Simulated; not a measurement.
# NH₃+ (doublet): inputs that go wrong at distance N1–H2 = 0.818 Å

3 inputs are run for NH₃+ (doublet) as typed; the log has to tell whether the result can be used and what must change.

The runs use an electronic-structure code, Gaussian basis; the settings change from run to run.

14 further runs of the same task are left out: 8 that didn't finish, 6 set aside as unsound or not needed.

**1. The system**

The geometry derives from a PBE0/def2-TZVP stationary point (not a proven minimum). One bond is set to the value named and the two fragments are kept rigid.

4 atoms, charge 1, spin multiplicity 2.

Atoms are counted from 1 here; the program's logs count them from 0.

Bond lengths: N1–H2 0.818 Å, N1–H3 1.024 Å, N1–H4 1.024 Å. Angles: H2–N1–H3 120.0°, H2–N1–H4 120.0°, H3–N1–H4 120.0°.

**2. Try 1**

The input, in.yaml:

```yaml
crystal:
  periodic: [false, false, false]
  atoms:
    - {symbol: N, position_ang: [0.012198, 0.000164, -0.000001]}
    - {symbol: H, position_ang: [0.830124, 0.011151, -0.000057]}
    - {symbol: H, position_ang: [-0.511726, 0.880109, -0.002763]}
    - {symbol: H, position_ang: [-0.487900, -0.893538, 0.002831]}
basis:
  gaussian: {orbitals: 6-31G}
total_charge: 1
magnetization: {spin_polarized: false, initial_magnetization: 1}
correlation: {method: fic_mrcisd_q_relaxed, electrons: outside_noble_gas, active_space: {window: {electrons: 1, orbitals: 3}, states: [{multiplicity: 2, weights: [1, 1, 1, 1]}], root: 0}}
```

The run is started by

```
$ dft run in.yaml --threads 1 --pin off --events-out ev --progress --plain --max-ram 2393MiB
```

The log of the run:

```text
Functional definition: HF
  name "HF"
  cite "Fock, Z. Phys. 61, 126 (1930) doi:10.1007/BF01340294"
  parent pbe
  exchange = exact_x
  correlation = 0
337 factors; integrals over basis functions are off by at most 2.1e-7 eV
mean field evaluation 1: about -1516.9454 eV, gradient 2.8e1 eV
mean field evaluation 2: about -1516.9457 eV, gradient 2.8e1 eV
mean field evaluation 4: about -1518.5519 eV, gradient 1.2e0 eV
mean field evaluation 8: about -1518.5557 eV, gradient 1.6e-4 eV
mean field -1518.55571399 eV, -55.8058931750 hartree, gradient 1.2e-6 eV, S^2 0.750000; 0 other end points of the search recorded, 0 dependent functions left out
reference -1518.55571399 eV, -55.8058931750 hartree; 5, 4 occupied and 10, 11 virtual orbitals, 337 factors
Error: 4 states are sought, and the space of determinants holds 3 states of this symmetry and spin
```

Run time: 0.09 s. Hardware: 1 thread of Arm Neoverse V1, shared host.

Diagnosis: The run stopped with an error. It says: «4 states are sought, and the space of determinants holds 3 states of this symmetry and spin». Cure: ask for fewer states or enlarge the space.

**3. Try 2**

The input, in.yaml:

```yaml
crystal:
  periodic: [false, false, false]
  atoms:
    - {symbol: N, position_ang: [0.012198, 0.000164, -0.000001]}
    - {symbol: H, position_ang: [0.830124, 0.011151, -0.000057]}
    - {symbol: H, position_ang: [-0.511726, 0.880109, -0.002763]}
    - {symbol: H, position_ang: [-0.487900, -0.893538, 0.002831]}
basis:
  gaussian: {orbitals: 6-31G, point_charges: [{charge: 1.00, position_ang: [3.604, 0.573, 0.467]}]}
total_charge: 1
magnetization: {spin_polarized: false, initial_magnetization: 1}
correlation: {method: fic_mrcisd_q, electrons: outside_noble_gas}
```

Launched as before.

The log of the run:

```text
Error: this correlation method needs an active space: name one as the reference
```

Run time: 0.03 s. Hardware: 1 thread of Arm Neoverse V1, shared host.

Diagnosis: The run was refused. This method needs an active space and has none. Fix: add an active_space block.

**4. Try 3**

The input, in.yaml:

```yaml
crystal:
  periodic: [false, false, false]
  atoms:
    - {symbol: N, position_ang: [0.012198, 0.000164, -0.000001]}
    - {symbol: H, position_ang: [0.830124, 0.011151, -0.000057]}
    - {symbol: H, position_ang: [-0.511726, 0.880109, -0.002763]}
    - {symbol: H, position_ang: [-0.487900, -0.893538, 0.002831]}
basis:
  gaussian: {orbitals: 6-31G}
total_charge: 1
magnetization: {spin_polarized: false, initial_magnetization: 1}
correlation: {method: fic_mrcisd_q, electrons: outside_noble_gas, active_space: {window: {electrons: 7, orbitals: 2}}}
scf: {lower_state_search: off}
```

Launched as before.

The log of the run:

```text
Functional definition: HF
  name "HF"
  cite "Fock, Z. Phys. 61, 126 (1930) doi:10.1007/BF01340294"
  parent pbe
  exchange = exact_x
  correlation = 0
these checks for a lower state are left out or cut short: stability, starts, cluster_reference, orbital_swaps, neighbouring_geometries, increment
228 factors; integrals over basis functions are off by at most 2.8e-4 eV
mean field evaluation 1: about -1516.9454 eV, gradient 2.8e1 eV
mean field evaluation 2: about -1516.9458 eV, gradient 2.8e1 eV
mean field evaluation 4: about -1518.5520 eV, gradient 1.2e0 eV
mean field evaluation 8: about -1518.5558 eV, gradient 1.6e-4 eV
mean field -1518.55583493 eV, -55.8058976196 hartree, gradient 1.2e-6 eV, S^2 0.750000; 0 other end points of the search recorded, 0 dependent functions left out
reference -1518.55583493 eV, -55.8058976196 hartree; 5, 4 occupied and 10, 11 virtual orbitals, 228 factors
Error: 7 electrons in 2 orbitals form no window around the highest filled level of the reference
```

Run time: 0.06 s. Hardware: 1 thread of Arm Neoverse V1, shared host.

Diagnosis: The run stopped with an error. The active window can't be built from these electrons and orbitals. Fix: choose counts that fit the spin, the electrons and the basis.

**5. How the runs ended**

```
try                         level                ended                                                                                        cause    time
  1  MRCISD+Q(relaxed)(1,3)/6-31G  stopped by an error  4 states are sought, and the space of determinants holds 3 states of this symmetry and spin  0.09 s
  2          'fic_mrcisd_q'/6-31G              refused                                               this method needs an active space and has none  0.03 s
  3           MRCISD+Q(7,2)/6-31G  stopped by an error                           the active window can't be built from these electrons and orbitals  0.06 s
```

2 stopped by an error, 1 refused.
